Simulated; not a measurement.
TlInTe2 (I4/mcm, No. 140), treated with B3LYP (VWN-RPA form) (PAW).

Settings: plane-wave cutoff 460 eV, 4×4×4 k mesh, Fermi–Dirac smearing 0.01 eV, scalar-relativistic PAW data made under PBE.

Cell (measured lattice):

```
CELL_PARAMETERS angstrom
     -4.24700     4.24700     3.59050
      4.24700    -4.24700     3.59050
      4.24700     4.24700    -3.59050
ATOMIC_POSITIONS crystal
  Tl 0.25000 0.25000 0.00000
  Tl 0.75000 0.75000 0.00000
  In 0.75000 0.25000 0.50000
  In 0.25000 0.75000 0.50000
  Te 0.68130 0.18130 0.86260
  Te 0.18130 0.31870 0.50000
  Te 0.31870 0.81870 0.13740
  Te 0.81870 0.68130 0.50000
```

**Question.** Give the computed band gap, smallest direct gap on the k points sampled and Γ–Γ gap.

**Answer.** 
band gap: 1.40 eV
smallest direct gap on the k points sampled: 1.54 eV
Γ–Γ gap: 3.49 eV

Measured, for comparison: band gap 0.75 ± 0.05 eV (temperature not stated, midpoint of the printed range, thermal gap, spread of authors; as tabulated in arXiv:0804.1639).

Note: cell and atoms aren't relaxed at this level (largest force component 0.03 eV/Å, pressure 3.8 GPa).

Spin–orbit coupling is not included; with these elements it can move the gap by several tenths of an eV or more.

Computed values are for the static lattice.

The program is an electronic-structure code.
